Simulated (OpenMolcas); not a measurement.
# CH (SMILES [CH]): a chain of runs

Wanted: the energy (ROHF/ANO-L-MB), then the energy (CASSCF(7,6)/ANO-L-VDZP), then the energy (CASPT2(7,6)/ANO-L-VDZP) of CH. 

Program for the calculation: OpenMolcas 26.06.

**Experimental background.**

**Q: What was measured, and how?**

A: Both sources treat gas-phase CH. One fits rovibronic lines from laboratory and stellar spectra together [1]. The other records the C²Σ⁺–X²Π bands by pulsed cavity ring-down spectroscopy in a supersonic acetylene/argon slit-jet plasma, and fits them jointly with earlier lines [2]. Uncertainties on the fitted constants are one standard deviation. Values are for ¹²CH unless ¹³CH is named.

**Q: How long is the bond?**

A: In the X²Π ground state the equilibrium length is 1.1198 Å [1]. It is 1.1037 Å in A²Δ and 1.1637 Å in B²Σ⁻ [1]; the last appears to rest on two fitted levels, v = 0 and 1.

For C²Σ⁺ the sources disagree: 1.12777 Å [1] against 1.115798 ± 0.000017 Å [2]. The second is consistent with the equilibrium rotational constant of 14.5634 ± 0.0004 cm⁻¹ [2]. The first is the length that follows from the v = 0 constant, so it appears to be an r₀ value listed as r_e, and the shorter length is the one to compare with a computed minimum.

**Q: What are the rotational constants of the individual levels?**

A: For v = 0 they are 14.19225 ± 0.00006 cm⁻¹ in X²Π, 14.57906 ± 0.00006 cm⁻¹ in A²Δ and 12.6403 ± 0.0002 cm⁻¹ in B²Σ⁻ [1]. Ground-state ¹³CH has 14.1084 ± 0.0001 cm⁻¹ [1].

For C²Σ⁺, v = 0, the two fits give 14.25572 ± 0.00009 cm⁻¹ [1] and 14.25556 ± 0.00004 cm⁻¹ [2], the latter from a larger set of lines. The constant falls to 13.5144 ± 0.0003 cm⁻¹ in v = 1 and 12.6058 ± 0.0004 cm⁻¹ in v = 2 [2].

**Q: What are the vibrational frequencies?**

A: The ground-state fundamental lies at 2732.979 ± 0.001 cm⁻¹, and at 2725.167 ± 0.002 cm⁻¹ in ¹³CH [1]. The harmonic frequency of the ground state is 2860.92 cm⁻¹ [1]. Anharmonicity thus lowers the fundamental by 128 cm⁻¹, and a harmonic calculation is to be set against the higher figure.

The harmonic frequency is 2923.38 cm⁻¹ in A²Δ [1]. In C²Σ⁺ it is 2853.17 cm⁻¹ [1] or 2853.42 ± 0.03 cm⁻¹ [2].

**Q: What are the electronic and dissociation energies?**

A: Measured between potential minima, A²Δ lies 23148.74 cm⁻¹ above the ground state [1]. C²Σ⁺ lies 31809.64 cm⁻¹ [1] or 31809.54 ± 0.01 cm⁻¹ [2] above it. The C–X origin between the v = 0 levels is at 31791.6484 ± 0.0006 cm⁻¹ [2].

The spin-orbit constant for v = 0 is 28.143 ± 0.008 cm⁻¹ in ground-state ¹³CH and −1.102 ± 0.001 cm⁻¹ in A²Δ of ¹²CH [1].

The ground-state well depth D_e is 29374 ± 10 cm⁻¹, quoted from earlier work [1]. The dissociation energy from the lowest level, D₀, is given as 27960 ± 10 cm⁻¹ [1]. The two differ by the zero-point energy and do not appear to be independent determinations.

Sources

[1] "CH in stellar atmospheres: an extensive linelist" (2014, arXiv:1410.4005)
[2] "Cavity Ring-down UV spectroscopy of the C$^2\Sigma^+$-X$^2\Pi$ electronic transition of CH" (2019, arXiv:1905.00251)

The runs below aren't set against these values.

## 1. The system as given

CH: 2 atoms, total charge 0, spin state doublet. As SMILES, `[CH]`. The shape is that of a GFN2-xTB optimisation.

Bond lengths: C1–H2 1.114 Å.

## 2. The energy at ROHF/ANO-L-MB (run 1)

step1.inp

```
&gateway
 coord
 2
 bohr
 C      0.00000000     0.00000000     0.00000000
 H      0.00000000     0.00000000     2.10579741
 basis
 ANO-L-MB
 group
 NoSym

&seward

&scf
 uhf
 spin
 2
 prorbitals
 0

&rasscf
 fileorb
 $Project.UnaOrb
 spin
 2
 nactel
 1 0 0
 inactive
 3
 ras2
 1
 outorbitals
 Canonical
 orblisting
 Nothing
```

Started as:

```
export MOLCAS_MEM=1860
pymolcas step1.inp > step1.log
```

Output:

```text
--- Start Module: gateway ---
[...]
--- Stop Module: gateway /rc=_RC_ALL_IS_WELL_ ---
[...]
      Basis functions            6
[...]
--- Start Module: scf ---
[...]
       Convergence after   8 Iterations
[...]
::    Total SCF energy                                -38.2257141960
[...]
      Total spin, S                                     0.5011410899
[...]
--- Stop Module: scf /rc=_RC_ALL_IS_WELL_ ---
--- Start Module: rasscf ---
[...]
      Number of active orbitals                  1
[...]
      Spin quantum number                      0.5
[...]
      Active orbitals                            1
[...]
      Number of CSFs                             1
[...]
      Number of root(s) required                 1
[...]
      Convergence after  6 iterations
[...]
      printout of CI-coefficients larger than  0.05 for root  1
      energy=     -38.224893
      conf/sym  1     Coeff  Weight
             1  u   1.00000 1.00000
      Natural orbitals and occupation numbers for root  1
      sym 1:   1.000000
      ************************************************************************************************************************
      *                                                    Final results                                                     *
[...]
::    RASSCF root number  1 Total energy:    -38.22489304
[...]
      Total electronic charge=    7.000000
      Total            charge=   -0.000000
[...]
      Dipole Moment (debye):
      Origin of the operator (angstrom)=    0.0000    0.0000    0.0863
                   X=  2.3297E-16               Y= -3.3200E-16               Z=  1.4209E+00           Total=  1.4209E+00
      Quadrupole Moment (debye*angstrom):
[...]
--- Stop Module: rasscf /rc=_RC_ALL_IS_WELL_ ---
[...]
```

Run time: 3.3 s. Hardware: 1 thread of Intel Xeon Platinum 8259CL at 2.50GHz (Skylake/Cascade Lake), shared host; peak memory 0.37 GiB.

## 3. The energy at CASSCF(7,6)/ANO-L-VDZP (run 2)

step2.inp

```
* CH CASSCF
&GATEWAY
COORD
2
bohr
C      0.00000000     0.00000000     0.00000000
H      0.00000000     0.00000000     2.10579741
BASIS=ANO-L-MB
GROUP=NoSym
&SEWARD
&RASSCF
FILEORB=$CurrDir/step1.RasOrb
SPIN=2
NACTEL=7 0 0
INACTIVE=0
RAS2=6
ORBLISTING=Nothing
>>> COPY $Project.RunFile RUNFIL1
>>> COPY $Project.RasOrb INPORB
&GATEWAY
COORD
2
bohr
C      0.00000000     0.00000000     0.00000000
H      0.00000000     0.00000000     2.10579741
BASIS=ANO-L-VDZP
GROUP=NoSym
&SEWARD
>>> COPY $Project.RunFile RUNFIL2
&EXPBAS
&RASSCF
FILEORB=$Project.ExpOrb
SPIN=2
NACTEL=7 0 0
INACTIVE=0
RAS2=6
ORBLISTING=Nothing
ORBAPPEAR=Compact
```

Started as:

```
export MOLCAS_MEM=1860
pymolcas step2.inp > step2.log
```

Output:

```text
--- Start Module: gateway ---
[...]
--- Stop Module: gateway /rc=_RC_ALL_IS_WELL_ ---
[...]
      Basis functions            6
[...]
      Number of active orbitals                  6
[...]
      Spin quantum number                      0.5
[...]
      Active orbitals                            6
[...]
      Number of CSFs                           210
[...]
      Number of root(s) required                 1
[...]
      Convergence after  5 iterations
[...]
      printout of CI-coefficients larger than  0.05 for root  1
      energy=     -38.258805
      conf/sym  111111     Coeff  Weight
             1  222u00  -0.97914 0.95872
            32  220u20  -0.16780 0.02816
            61  202u02  -0.08453 0.00715
      Natural orbitals and occupation numbers for root  1
      sym 1:   1.999994   1.979910   1.938867   1.000000   0.059650   0.021578
      ************************************************************************************************************************
      *                                                    Final results                                                     *
[...]
::    RASSCF root number  1 Total energy:    -38.25880532
[...]
      Basis functions           19
[...]
--- Start Module: expbas ---
[...]
--- Stop Module: expbas /rc=_RC_ALL_IS_WELL_ ---
--- Start Module: rasscf ---
[...]
      Convergence after 12 iterations
[...]
      Natural orbitals and occupation numbers for root  1
      sym 1:   1.999993   1.980239   1.927251   0.069686   1.000000   0.022830
      ************************************************************************************************************************
      *                                                    Final results                                                     *
[...]
::    RASSCF root number  1 Total energy:    -38.31756126
[...]
      Total electronic charge=    7.000000
      Total            charge=   -0.000000
[...]
      Dipole Moment (debye):
      Origin of the operator (angstrom)=    0.0000    0.0000    0.0863
                   X=  5.4841E-15               Y=  1.6440E-15               Z=  1.3443E+00           Total=  1.3443E+00
      Quadrupole Moment (debye*angstrom):
[...]
--- Stop Module: rasscf /rc=_RC_ALL_IS_WELL_ ---
[...]
```

Wall time 6 s (1 thread of Intel Xeon Platinum 8259CL at 2.50GHz (Skylake/Cascade Lake), shared host); peak memory 0.37 GiB.

## 4. A single-point energy at CASPT2(7,6)/ANO-L-VDZP (ipea shift 0.25 Eh, pt2 variant SS) (run 3)

step3.inp

```
&GATEWAY
  Coord
  2
  bohr
  C      0.00000000     0.00000000     0.00000000
  H      0.00000000     0.00000000     2.10579741
  Basis=ANO-L-VDZP
  Group=NoSym

&SEWARD

&RASSCF
  FileOrb=$CurrDir/step2.RasOrb
  Spin=2
  Nactel=7 0 0
  Inactive=0
  Ras2=6
  OrbListing=Nothing
  OrbAppear=Compact

&CASPT2
  Imaginary=0.2
```

Started as:

```
export MOLCAS_MEM=1860
pymolcas step3.inp > step3.log
```

Output:

```text
--- Start Module: gateway ---
[...]
--- Stop Module: gateway /rc=_RC_ALL_IS_WELL_ ---
[...]
      Basis functions           19
[...]
--- Start Module: rasscf ---
[...]
      Number of active orbitals                  6
[...]
      Spin quantum number                      0.5
[...]
      Active orbitals                            6
[...]
      Number of CSFs                           210
[...]
      Number of root(s) required                 1
[...]
      Convergence after  4 iterations
[...]
      printout of CI-coefficients larger than  0.05 for root  1
      energy=     -38.317561
      conf/sym  111111     Coeff  Weight
             2  2220u0  -0.97609 0.95276
            31  2202u0   0.18354 0.03369
            62  2020u2  -0.08378 0.00702
      Natural orbitals and occupation numbers for root  1
      sym 1:   1.999993   1.980236   1.927249   0.069688   1.000000   0.022834
      ************************************************************************************************************************
      *                                                    Final results                                                     *
[...]
::    RASSCF root number  1 Total energy:    -38.31756126
[...]
      Total electronic charge=    7.000000
      Total            charge=   -0.000000
[...]
      Dipole Moment (debye):
      Origin of the operator (angstrom)=    0.0000    0.0000    0.0863
                   X= -1.3470E-15               Y= -3.1972E-18               Z=  1.3443E+00           Total=  1.3443E+00
      Quadrupole Moment (debye*angstrom):
[...]
--- Stop Module: rasscf /rc=_RC_ALL_IS_WELL_ ---
[...]
--- Start Module: caspt2 ---
[...]
      E2 (Variational):          -0.0556826237
      Total energy:             -38.3732438873
[...]
      Reference weight:           0.97598
[...]
::    CASPT2 Root  1     Total energy:    -38.37324389
[...]
--- Stop Module: caspt2 /rc=_RC_ALL_IS_WELL_ ---
[...]
```

Run time: 3.3 s. Hardware: 1 thread of Intel Xeon Platinum 8259CL at 2.50GHz (Skylake/Cascade Lake), shared host; peak memory 0.37 GiB.

## 5. What came out

```
                                                     quantity         value
                           run 1, ROHF/ANO-L-MB: total energy  -38.22489 Eh
                          run 1, ROHF/ANO-L-MB: dipole moment        1.42 D
                  run 2, CASSCF(7,6)/ANO-L-VDZP: total energy  -38.31756 Eh
run 2, CASSCF(7,6)/ANO-L-VDZP: dipole moment (CASSCF density)        1.34 D
                  run 3, CASPT2(7,6)/ANO-L-VDZP: total energy  -38.37324 Eh
run 3, CASPT2(7,6)/ANO-L-VDZP: dipole moment (CASSCF density)        1.34 D
```
